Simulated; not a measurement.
Property card for Ge2W

Method: DFT PBEsol, scalar-relativistic, plane waves, PAW.

Cutoff 420 eV; k points 18×18×18 on the computed 3-atom cell (Γ-centred); Gaussian smearing, width 0.10 eV; no spin polarisation.

The structure is relaxed at this level of theory with its symmetry kept. Whether it is the stable form of this composition wasn't checked.

```
CELL_PARAMETERS angstrom
-1.65253 1.65253 4.09519
1.65253 -1.65253 4.09519
1.65253 1.65253 -4.09519
ATOMIC_POSITIONS crystal
Ge 0.33723 0.33723 0.00000
Ge 0.66277 0.66277 0.00000
W 0.00000 0.00000 0.00000
```

```
Space group                                                       : I4/mmm (No. 139)
Volume per atom                                                   : 14.91 Å³
Formation energy from the elements' standard states (uncorrected) : -0.032 eV/atom
Kohn–Sham band gap                                                : none (metal)
Density of states at the Fermi level                              : 0.99 states/eV per cell
Löwdin character within 0.5 eV of the Fermi level                 : W 5d 71 %, Ge 4p 19 %, Ge 4s 8 %
Bulk modulus                                                      : 191 GPa
Its pressure derivative                                           : 4.7
Bader charges (e)                                                 : Ge (2 in the cell) -0.14, W (1 in the cell) 0.28
```

Spin-orbit coupling is left out, which matters for the bands of heavy elements.

Run times: 11 of the runs behind this took 0.92 s to 1.9 min of wall time each (median 95 s), on 1 to 4 threads of Arm Neoverse V2 (where recorded). Of these: PBEsol fixed-volume relaxation (7 runs), 81 s to 1.9 min each on one thread; PBEsol cell relaxation, 1.7 min on one thread; PBEsol single point, 1.9 min on one thread. Each time covers all that its run computed. Some hosts were shared with other jobs. The program was a development build.
